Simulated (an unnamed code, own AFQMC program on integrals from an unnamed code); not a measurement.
# BNH4 (singlet): AFQMC on the coupled-cluster ladder at scale of all distances = 1.100, 6-31G

How near does AFQMC come to the top of the ladder for BNH4 (singlet)?

Method: 6-31G, frozen cores; program: unnamed code, Gaussian basis, and an in-house AFQMC program on its integrals; all values are calculated.

The runs, in order: PBE (unrestricted); r2SCAN (unrestricted); PBE0 (unrestricted); B3LYP (unrestricted); wB97M-V (unrestricted); B2PLYP (unrestricted); CCSD(T) on RHF; CCSDT(Q) on RHF; Phaseless AFQMC, CISD trial on RHF; Phaseless AFQMC, single-determinant trial on RHF; Free-projection AFQMC, CISD trial on RHF; UHF.

6 further runs of the same task are left out: 6 that didn't finish.

## (1) What is computed

The geometry derives from a PBE0/def2-TZVP stationary point (not a proven minimum). All distances are scaled together.

6 atoms, charge 0, spin multiplicity 1.

Atoms are counted from 1 here; the program's logs count them from 0.

Bond lengths: B1–N2 1.523 Å, B1–H3 1.317 Å, B1–H4 1.317 Å, N2–H5 1.106 Å, N2–H6 1.106 Å. Angles: N2–B1–H3 119.0°, N2–B1–H4 119.0°, H3–B1–H4 122.0°, B1–N2–H5 123.2°, B1–N2–H6 123.2°, H5–N2–H6 113.5°.

Geometry (Å):

```xyz
6

B     0.0000    0.0000    0.8439
N     0.0000    0.0000   -0.6796
H     0.0000    1.1516    1.4823
H     0.0000   -1.1516    1.4823
H     0.0000    0.9255   -1.2860
H     0.0000   -0.9255   -1.2860
```

## (2) PBE (unrestricted)

File in.yaml:

```yaml
crystal:
  periodic: [false, false, false]
  atoms:
    - {symbol: B, position_ang: [0.000000, 0.000000, 0.843871]}
    - {symbol: N, position_ang: [0.000000, 0.000000, -0.679596]}
    - {symbol: H, position_ang: [0.000000, 1.151594, 1.482327]}
    - {symbol: H, position_ang: [0.000000, -1.151594, 1.482327]}
    - {symbol: H, position_ang: [0.000000, 0.925486, -1.285981]}
    - {symbol: H, position_ang: [0.000000, -0.925486, -1.285981]}
basis:
  gaussian: {orbitals: 6-31G}
magnetization: {spin_polarized: true, initial_magnetization: 0}
hamiltonian: {xc: {name: PBE}}
output: {orbitals: {seedname: orbitals}}
```

The run is started by

```
$ dft run in.yaml --threads 1 --pin off --events-out ev --progress --plain --max-ram 1382MiB
```

Standard output:

```text
Functional definition: PBE
  name "PBE"
  cite "Perdew, Burke & Ernzerhof, Phys. Rev. Lett. 77, 3865 (1996) doi:10.1103/PhysRevLett.77.3865"
  parent pbe
  parameter kappa = 0.804
  parameter beta = 0.06672455060314922
  exchange = pbe_x(kappa = kappa, mu = beta*pi^2/3)
  correlation = pbe_c(beta = beta)
386 factors; integrals over basis functions are off by at most 3.1e-4 eV
mean field evaluation 1: about -2222.5747 eV, gradient 3.5e1 eV
mean field evaluation 2: about -2197.7388 eV, gradient 7.2e1 eV
mean field evaluation 4: about -2227.6138 eV, gradient 3.6e0 eV
mean field evaluation 8: about -2227.6799 eV, gradient 2.2e-2 eV
mean field -2227.67993086 eV, -81.8657274833 hartree, gradient 4.4e-5 eV, S^2 0.000000; 0 other end points of the search recorded, 0 dependent functions left out
reference -2227.67995276 eV, -81.8657282881 hartree; 8, 8 occupied and 18, 18 virtual orbitals, 386 factors
Total energy: -2227.67995276 eV, -81.8657282881 hartree
```

Run time: 0.48 s. Hardware: 1 thread of Intel Xeon Platinum 8488C (Sapphire Rapids), shared host.

From the report: ⟨S²⟩ of the determinant 0.000 (pure singlet: 0.00).

## (3) r2SCAN (unrestricted)

in.yaml, as its differences from that of step 2:

```diff
@@ -12,3 +12,2 @@
 magnetization: {spin_polarized: true, initial_magnetization: 0}
-hamiltonian: {xc: {name: PBE}}
-output: {orbitals: {seedname: orbitals}}
+hamiltonian: {xc: {name: r2SCAN}}
```

Launched as before.

Standard output:

```text
Functional definition: r2SCAN
  name "r2SCAN"
  cite "Furness, Kaplan, Ning, Perdew & Sun, J. Phys. Chem. Lett. 11, 8208 (2020) doi:10.1021/acs.jpclett.0c02405"
  cite "Furness, Kaplan, Ning, Perdew & Sun, J. Phys. Chem. Lett. 11, 9248 (2020) doi:10.1021/acs.jpclett.0c03077"
  parent r2scan
  parameter k0 = 0.174
  parameter k1 = 0.065
  parameter a1 = 4.9479
  exchange = r2scan_x(k0 = k0, k1 = k1, a1 = a1)
  correlation = r2scan_c
386 factors; integrals over basis functions are off by at most 3.1e-4 eV
mean field evaluation 1: about -2225.1552 eV, gradient 3.2e1 eV
mean field evaluation 2: about -2209.8954 eV, gradient 6.0e1 eV
mean field evaluation 4: about -2229.2621 eV, gradient 2.0e0 eV
mean field evaluation 8: about -2229.2762 eV, gradient 3.8e-2 eV
mean field -2229.27616766 eV, -81.9243881039 hartree, gradient 2.3e-5 eV, S^2 0.000000; 0 other end points of the search recorded, 0 dependent functions left out
reference -2229.27617350 eV, -81.9243883183 hartree; 8, 8 occupied and 18, 18 virtual orbitals, 386 factors
Total energy: -2229.27617350 eV, -81.9243883183 hartree
```

Wall time 0.9 s (1 thread of Intel Xeon Platinum 8488C (Sapphire Rapids), shared host).

From the report: ⟨S²⟩ of the determinant 0.000 (pure singlet: 0.00).

## (4) PBE0 (unrestricted)

in.yaml, as its differences from that of step 3:

```diff
@@ -12,2 +12,3 @@
 magnetization: {spin_polarized: true, initial_magnetization: 0}
-hamiltonian: {xc: {name: r2SCAN}}
+hamiltonian: {xc: {name: PBE0}}
+output: {orbitals: {seedname: orbitals}}
```

Launched as before.

Standard output:

```text
Functional definition: PBE0
  name "PBE0"
  cite "Adamo & Barone, J. Chem. Phys. 110, 6158 (1999) doi:10.1063/1.478522"
  cite "Perdew, Burke & Ernzerhof, Phys. Rev. Lett. 77, 3865 (1996) doi:10.1103/PhysRevLett.77.3865"
  parent pbe
  parameter a = 0.25
  parameter kappa = 0.804
  parameter beta = 0.06672455060314922
  exchange = (1 - a)*pbe_x(kappa = kappa, mu = beta*pi^2/3) + a*exact_x
  correlation = pbe_c(beta = beta)
386 factors; integrals over basis functions are off by at most 3.1e-4 eV
mean field evaluation 1: about -2224.6186 eV, gradient 2.8e1 eV
mean field evaluation 2: about -2218.3481 eV, gradient 4.5e1 eV
mean field evaluation 4: about -2227.8644 eV, gradient 9.2e-1 eV
mean field evaluation 8: about -2227.8575 eV, gradient 6.8e-4 eV
mean field -2227.85747070 eV, -81.8722519522 hartree, gradient 2.2e-5 eV, S^2 0.000000; 0 other end points of the search recorded, 0 dependent functions left out
reference -2227.85748756 eV, -81.8722525718 hartree; 8, 8 occupied and 18, 18 virtual orbitals, 386 factors
Total energy: -2227.85748756 eV, -81.8722525718 hartree
```

It took 0.45 s on 1 thread of Intel Xeon Platinum 8488C (Sapphire Rapids), shared host.

From the report: ⟨S²⟩ of the determinant 0.000 (pure singlet: 0.00).

## (5) B3LYP (unrestricted)

in.yaml, as its differences from that of step 4:

```diff
@@ -12,3 +12,2 @@
 magnetization: {spin_polarized: true, initial_magnetization: 0}
-hamiltonian: {xc: {name: PBE0}}
-output: {orbitals: {seedname: orbitals}}
+hamiltonian: {xc: {name: B3LYP}}
```

Launched as before.

Standard output:

```text
Functional definition: B3LYP
  name "B3LYP"
  cite "Stephens, Devlin, Chabalowski & Frisch, J. Phys. Chem. 98, 11623 (1994) doi:10.1021/j100096a001"
  cite "Becke, Phys. Rev. A 38, 3098 (1988) doi:10.1103/PhysRevA.38.3098"
  cite "Lee, Yang & Parr, Phys. Rev. B 37, 785 (1988) doi:10.1103/PhysRevB.37.785"
  cite "Vosko, Wilk & Nusair, Can. J. Phys. 58, 1200 (1980) doi:10.1139/p80-159"
  parameter a0 = 0.2
  parameter ax = 0.72
  parameter ac = 0.81
  exchange = (1 - a0 - ax)*slater_x + ax*b88_x + a0*exact_x
  correlation = (1 - ac)*vwn_rpa_c + ac*lyp_c
386 factors; integrals over basis functions are off by at most 3.1e-4 eV
mean field evaluation 1: about -2227.0058 eV, gradient 3.1e1 eV
mean field evaluation 2: about -2216.6859 eV, gradient 5.4e1 eV
mean field evaluation 4: about -2231.0276 eV, gradient 1.4e0 eV
mean field evaluation 8: about -2231.0279 eV, gradient 4.9e-4 eV
mean field -2231.02790917 eV, -81.9887634168 hartree, gradient 3.1e-5 eV, S^2 0.000000; 0 other end points of the search recorded, 0 dependent functions left out
reference -2231.02808463 eV, -81.9887698650 hartree; 8, 8 occupied and 18, 18 virtual orbitals, 386 factors
Total energy: -2231.02808463 eV, -81.9887698650 hartree
```

Run time: 0.48 s. Hardware: 1 thread of Intel Xeon Platinum 8488C (Sapphire Rapids), shared host.

From the report: ⟨S²⟩ of the determinant 0.000 (pure singlet: 0.00).

## (6) wB97M-V (unrestricted)

in.yaml, as its differences from that of step 5:

```diff
@@ -12,2 +12,3 @@
 magnetization: {spin_polarized: true, initial_magnetization: 0}
-hamiltonian: {xc: {name: B3LYP}}
+hamiltonian: {xc: {name: wB97M-V}}
+output: {orbitals: {seedname: orbitals}}
```

The command is unchanged.

Standard output:

```text
Functional definition: wB97M-V
  name "wB97M-V"
  cite "Mardirossian & Head-Gordon, J. Chem. Phys. 144, 214110 (2016) doi:10.1063/1.4952647"
  cite "Becke, J. Chem. Phys. 107, 8554 (1997) doi:10.1063/1.475007"
  cite "Vydrov & Van Voorhis, J. Chem. Phys. 133, 244103 (2010) doi:10.1063/1.3521275"
  # Of w^i u^j: cxij and so on, Table III.
  parameter omega = 0.3/bohr
  parameter cx = 0.15
  parameter cx01 = 1.007
  parameter cx10 = 0.259
  parameter css00 = 0.443
  parameter css04 = -1.437
  parameter css10 = -4.535
  parameter css20 = -3.390
  parameter css43 = 4.278
  parameter cos00 = 1.000
  parameter cos10 = 1.358
  parameter cos20 = 2.924
  parameter cos21 = -8.812
  parameter cos60 = -1.390
  parameter cos61 = 9.142
  parameter b = 6.0
  parameter c = 0.01
  gx(w, u) = 1 - cx + cx01*u + cx10*w
  gss(w, u) = css00 + css04*u^4 + css10*w + css20*w^2 + css43*w^4*u^3
  gos(w, u) = cos00 + cos10*w + (cos20 + cos21*u)*w^2 + (cos60 + cos61*u)*w^6
  exchange = spin_sum(e_x_unif_sr(omega)*gx(b97_w, b97_u_x)) + cx*exact_x_sr(omega) + exact_x_lr(omega)
  correlation = spin_sum(e_c_pw_mod_same_spin*gss(b97_w, b97_u_same))
      + integral(e_c_pw_mod_opposite_spin*gos(b97_w_opposite, b97_u_opposite)) + vv10(b, c)
386 factors; integrals over basis functions are off by at most 3.1e-4 eV
130 factors; integrals over basis functions are off by at most 6.1e-6 eV
mean field evaluation 1: about -2227.0973 eV, gradient 2.3e1 eV
mean field evaluation 2: about -2226.7887 eV, gradient 2.5e1 eV
mean field evaluation 4: about -2229.4495 eV, gradient 3.9e-1 eV
mean field evaluation 8: about -2229.4361 eV, gradient 4.5e-3 eV
mean field -2229.43613322 eV, -81.9302667296 hartree, gradient 8.2e-5 eV, S^2 0.000000; 0 other end points of the search recorded, 0 dependent functions left out
reference -2229.43615719 eV, -81.9302676106 hartree; 8, 8 occupied and 18, 18 virtual orbitals, 386 factors
Total energy: -2229.43615719 eV, -81.9302676106 hartree
```

It took 1.5 s on 1 thread of Intel Xeon Platinum 8488C (Sapphire Rapids), shared host.

From the report: ⟨S²⟩ of the determinant 0.000 (pure singlet: 0.00).

## (7) B2PLYP (unrestricted)

in.yaml, as its differences from that of step 6:

```diff
@@ -12,3 +12,3 @@
 magnetization: {spin_polarized: true, initial_magnetization: 0}
-hamiltonian: {xc: {name: wB97M-V}}
-output: {orbitals: {seedname: orbitals}}
+hamiltonian: {xc: {name: B2PLYP}}
+correlation: {electrons: outside_noble_gas}
```

Same command.

Standard output:

```text
Functional definition: B2PLYP
  name "B2PLYP"
  cite "Grimme, J. Chem. Phys. 124, 034108 (2006) doi:10.1063/1.2148954"
  cite "Becke, Phys. Rev. A 38, 3098 (1988) doi:10.1103/PhysRevA.38.3098"
  cite "Lee, Yang & Parr, Phys. Rev. B 37, 785 (1988) doi:10.1103/PhysRevB.37.785"
  parameter a = 0.53
  parameter c = 0.27
  exchange = (1 - a)*b88_x + a*exact_x
  correlation = (1 - c)*lyp_c + c*(mp2_os + mp2_ss)
386 factors; integrals over basis functions are off by at most 3.1e-4 eV
mean field evaluation 1: about -2223.3179 eV, gradient 2.3e1 eV
mean field evaluation 2: about -2223.3085 eV, gradient 2.3e1 eV
mean field evaluation 4: about -2225.5977 eV, gradient 1.7e0 eV
mean field evaluation 8: about -2225.6152 eV, gradient 6.5e-3 eV
mean field -2225.61519957 eV, -81.7898500081 hartree, gradient 1.2e-6 eV, S^2 0.000000; 0 other end points of the search recorded, 0 dependent functions left out
2 core orbitals not correlated: weight in the atoms' cores, before any rotation towards them, 1.000 or more for the frozen orbitals, at most 0.000 for the correlated occupied ones
reference -2225.61531412 eV, -81.7898542177 hartree; 6, 6 occupied and 18, 18 virtual orbitals, 386 factors
second order -6.22000120 eV of doubles, -0.00000000 eV of singles
Total energy: -2227.29471444 eV, -81.8515710413 hartree
```

It took 0.54 s on 1 thread of Intel Xeon Platinum 8488C (Sapphire Rapids), shared host.

From the report: ⟨S²⟩ of the determinant 0.000 (pure singlet: 0.00).

## (8) CCSD(T) on RHF

in.yaml, as its differences from that of step 7:

```diff
@@ -11,4 +11,3 @@
   gaussian: {orbitals: 6-31G}
-magnetization: {spin_polarized: true, initial_magnetization: 0}
-hamiltonian: {xc: {name: B2PLYP}}
-correlation: {electrons: outside_noble_gas}
+magnetization: {spin_polarized: false}
+correlation: {method: ccsd_t, electrons: outside_noble_gas, hamiltonian_folder: ham}
```

Launched as before.

Standard output:

```text
Functional definition: HF
  name "HF"
  cite "Fock, Z. Phys. 61, 126 (1930) doi:10.1007/BF01340294"
  parent pbe
  exchange = exact_x
  correlation = 0
386 factors; integrals over basis functions are off by at most 3.1e-4 eV
mean field evaluation 1: about -2214.1181 eV, gradient 2.3e1 eV
mean field evaluation 2: about -2214.1145 eV, gradient 2.3e1 eV
mean field evaluation 4: about -2215.5034 eV, gradient 2.2e0 eV
mean field evaluation 8: about -2215.5209 eV, gradient 2.8e-4 eV
mean field evaluation 16: about -2215.5206 eV, gradient 2.2e-1 eV
mean field -2215.52094700 eV, -81.4188930682 hartree, gradient 2.5e-6 eV, S^2 0.000000; 0 other end points of the search recorded, 0 dependent functions left out
2 core orbitals not correlated: weight in the atoms' cores, before any rotation towards them, 1.000 or more for the frozen orbitals, at most 0.000 for the correlated occupied ones
reference -2215.52094700 eV, -81.4188930682 hartree; 6, 6 occupied and 18, 18 virtual orbitals, 386 factors
second order -4.84165410 eV of doubles, -0.00000000 eV of singles
cycle   1  -5.16882825 eV  change   -3.3e-1 eV  update   7.9e-2
cycle   2  -5.43597905 eV  change   -2.7e-1 eV  update   2.9e-2
cycle   3  -5.51426546 eV  change   -7.8e-2 eV  update   1.6e-2
cycle   4  -5.51110623 eV  change    3.2e-3 eV  update   5.3e-3
cycle   5  -5.51137714 eV  change   -2.7e-4 eV  update   1.7e-3
cycle   6  -5.51055528 eV  change    8.2e-4 eV  update   3.7e-4
cycle   7  -5.51043181 eV  change    1.2e-4 eV  update   8.4e-5
cycle   8  -5.51041905 eV  change    1.3e-5 eV  update   2.5e-5
cycle   9  -5.51040464 eV  change    1.4e-5 eV  update   6.1e-6
cycle  10  -5.51040318 eV  change    1.5e-6 eV  update   1.3e-6
perturbative correction -0.13539165 eV, -0.0049755514 hartree
Total energy: -2221.16674183 eV, -81.6263722013 hartree
```

Wall time 0.27 s (1 thread of Intel Xeon Platinum 8488C (Sapphire Rapids), shared host).

From the report: correlation -5.6458 eV; T1 0.022; largest double amplitude 0.07.

This run also writes the integrals to the folder ham.

## (9) CCSDT(Q) on RHF

in.yaml, as its differences from that of step 8:

```diff
@@ -12,2 +12,2 @@
 magnetization: {spin_polarized: false}
-correlation: {method: ccsd_t, electrons: outside_noble_gas, hamiltonian_folder: ham}
+correlation: {method: ccsdt_q, electrons: outside_noble_gas}
```

The command is unchanged.

Standard output:

```text
Functional definition: HF
  name "HF"
  cite "Fock, Z. Phys. 61, 126 (1930) doi:10.1007/BF01340294"
  parent pbe
  exchange = exact_x
  correlation = 0
629 factors; integrals over basis functions are off by at most 1.1e-7 eV
mean field evaluation 1: about -2214.1181 eV, gradient 2.3e1 eV
mean field evaluation 2: about -2214.1146 eV, gradient 2.3e1 eV
mean field evaluation 4: about -2215.5034 eV, gradient 2.2e0 eV
mean field evaluation 8: about -2215.5210 eV, gradient 2.8e-4 eV
mean field evaluation 16: about -2215.5207 eV, gradient 2.2e-1 eV
mean field -2215.52101427 eV, -81.4188955402 hartree, gradient 2.5e-6 eV, S^2 0.000000; 0 other end points of the search recorded, 0 dependent functions left out
2 core orbitals not correlated: weight in the atoms' cores, before any rotation towards them, 1.000 or more for the frozen orbitals, at most 0.000 for the correlated occupied ones
reference -2215.52101427 eV, -81.4188955402 hartree; 6, 6 occupied and 18, 18 virtual orbitals, 629 factors
second order -4.84171739 eV of doubles, -0.00000000 eV of singles
cycle   1  -5.16885362 eV  change   -3.3e-1 eV  update   8.5e-2
cycle   2  -5.49351791 eV  change   -3.2e-1 eV  update   3.6e-2
cycle   3  -5.66850612 eV  change   -1.7e-1 eV  update   2.4e-2
cycle   4  -5.65977883 eV  change    8.7e-3 eV  update   7.7e-3
cycle   5  -5.66236738 eV  change   -2.6e-3 eV  update   3.8e-3
cycle   6  -5.66237788 eV  change   -1.0e-5 eV  update   8.4e-4
cycle   7  -5.66191222 eV  change    4.7e-4 eV  update   2.8e-4
cycle   8  -5.66191409 eV  change   -1.9e-6 eV  update   9.6e-5
cycle   9  -5.66191873 eV  change   -4.6e-6 eV  update   2.9e-5
cycle  10  -5.66190454 eV  change    1.4e-5 eV  update   1.1e-5
cycle  11  -5.66190141 eV  change    3.1e-6 eV  update   3.9e-6
cycle  12  -5.66190244 eV  change   -1.0e-6 eV  update   1.4e-6
cycle  13  -5.66190471 eV  change   -2.3e-6 eV  update   4.6e-7
cycle  14  -5.66190508 eV  change   -3.7e-7 eV  update   1.5e-7
perturbative correction -0.01270105 eV, -0.0004667548 hartree
Total energy: -2221.19562039 eV, -81.6274334688 hartree
```

Wall time 1.2 s (1 thread of Intel Xeon Platinum 8488C (Sapphire Rapids), shared host).

From the report: correlation -5.6746 eV; T1 0.021; largest double amplitude 0.08.

## (10) Phaseless AFQMC, CISD trial on RHF

It reads the integrals that the CCSD(T) run on this determinant wrote.

The run is started by

```
$ afqmc ham --method phaseless --trial cisd --walkers 180 --populations 1 --least-time 40 --time-step 0.005 --steps-per-block 50 --equilibration-blocks 28 --max-blocks 300 --target-error 0.00042 --factor-cut 1e-05 --seed 5263 --release-times 0.24,0.51,0.99,1.62,2.4 --release-step 0.03 --release-every 4 --taylor-order 6
```

Standard output:

```text
orbitals 24  electrons 6 6  factors 171 of 386
reference energy -81.41889307 Eh
CCSD correlation -0.20250352 Eh in 10 cycles, weight of the determinant in the CISD state 0.8969
energy of the start -81.621397 Eh
 block  time / (1/Eh)  mean weight  energy / Eh
     1     0.250  1.0010  -81.618556
     2     0.500  0.9990  -81.621344
     3     0.750  1.0013  -81.621279
     4     1.000  1.0005  -81.622668
     5     1.250  1.0001  -81.624837
     6     1.500  1.0004  -81.627464
     7     1.750  0.9985  -81.626785
     8     2.000  1.0004  -81.626350
     9     2.250  1.0003  -81.621582
    10     2.500  0.9984  -81.624150
    13     3.250  1.0001  -81.624833
    17     4.250  0.9995  -81.623228
    21     5.250  0.9997  -81.623726
    25     6.250  0.9987  -81.622623
    29     7.250  0.9996  -81.625380
    33     8.250  0.9989  -81.625105
    37     9.250  0.9991  -81.624991
    41    10.250  0.9993  -81.622305
    45    11.250  1.0001  -81.624444
    49    12.250  0.9994  -81.625156
    53    13.250  0.9992  -81.623582
    57    14.250  0.9998  -81.629597
    61    15.250  1.0009  -81.628067
    65    16.250  0.9986  -81.632477
    69    17.250  1.0002  -81.625362
    73    18.250  1.0008  -81.624268
    77    19.250  0.9997  -81.629960
    81    20.250  1.0005  -81.629425
    85    21.250  1.0012  -81.624089
    89    22.250  1.0000  -81.624315
    93    23.250  0.9991  -81.628370
    97    24.250  1.0000  -81.630654
   101    25.250  1.0007  -81.623816
   105    26.250  1.0010  -81.624058
   109    27.250  1.0003  -81.629911
   113    28.250  0.9995  -81.626387
   117    29.250  1.0003  -81.629119
   121    30.250  0.9991  -81.627714
   125    31.250  0.9998  -81.629993
   129    32.250  1.0001  -81.626317
   133    33.250  1.0006  -81.645702
   137    34.250  0.9991  -81.629292
   141    35.250  0.9996  -81.627835
   145    36.250  0.9997  -81.626001
   149    37.250  0.9998  -81.626841
   153    38.250  1.0003  -81.625173
   157    39.250  0.9999  -81.629347
   161    40.250  0.9998  -81.626123
   165    41.250  0.9995  -81.624741
   169    42.250  0.9991  -81.624881
   173    43.250  0.9998  -81.626461
   177    44.250  0.9994  -81.623870
   181    45.250  1.0007  -81.624558
   185    46.250  0.9992  -81.625928
blocks merged  error / Eh  count
     1  0.000267  160
     2  0.000320  80
     4  0.000333  40
     8  0.000317  20
    16  0.000346  10
released: time / (1/Eh)  energy / Eh  error  mean overlap
  0.24  -81.626988  0.000410  0.9951
  0.51  -81.627829  0.000346  0.9846
  0.99  -81.627982  0.000333  0.9889
  1.62  -81.627360  0.000380  0.9944
  2.40  -81.628240  0.000435  0.9680
energy -81.626964 +/- 0.000333 Eh
```

Energy -2221.1828 ± 0.0091 eV. Caveats: constraint bias not in the error.

(Part 1 of 2 ends here.)
